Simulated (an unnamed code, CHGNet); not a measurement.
**Formation enthalpy of zinc-blende ZnTe: levels of theory against measurement**

Reference value: -0.61 eV/atom (measured, 298 K, not corrected to a static lattice; as tabulated in Zhang et al. (2018), doi:10.1038/s41524-018-0065-z).

### Question
What do CHGNet-r²SCAN, LDA, PBE, PBE-D4, PBEsol-D3(BJ), r²SCAN-D4, B3LYP (VWN-RPA form) give, and how far is each from the reference?

### Answer

| level (code) | value (eV/atom) | difference (eV/atom) |
|---|---|---|
| CHGNet-r²SCAN | -0.588 | +0.022 |
| LDA (unnamed code) | -0.395 | +0.215 |
| PBE (unnamed code) | -0.468 | +0.142 |
| PBE-D4 (unnamed code) | -0.409 | +0.201 |
| PBEsol-D3(BJ) (unnamed code) | -0.320 | +0.290 |
| r²SCAN-D4 (unnamed code) | -0.554 | +0.056 |
| B3LYP (VWN-RPA form) (unnamed code) | -0.669 | -0.059 |

Once the reference is moved by up to 0.030 eV/atom (a margin picked here for doubts on the reference and the settings, and for temperature and zero-point motion) and values within 0.010 eV/atom count as equal, the nearest can be CHGNet-r²SCAN (+0.022 eV/atom) or B3LYP (VWN-RPA form) (-0.059 eV/atom). Among them PBEsol-D3(BJ) (+0.290 eV/atom) misses by most. Within 0.1 eV/atom: CHGNet-r²SCAN, r²SCAN-D4, B3LYP (VWN-RPA form).

The measured value isn't corrected to a static lattice, so vibrations enter the comparison.  Density-functional levels without +SOC have no spin–orbit coupling, which shifts binding energies of heavy elements. Each level is taken at its own relaxed cell. Cutoffs and k meshes differ between the levels. The unnamed code's density-functional and Hartree–Fock values are scalar-relativistic unless marked +SOC, with PAW data made under PBE.

Machine-learned potentials (CHGNet-r²SCAN) are trained on DFT data: a solid inside that data is no test of them.

Differences are worked out from the printed values.

The unnamed code is a quantum-chemistry and plane-wave program.
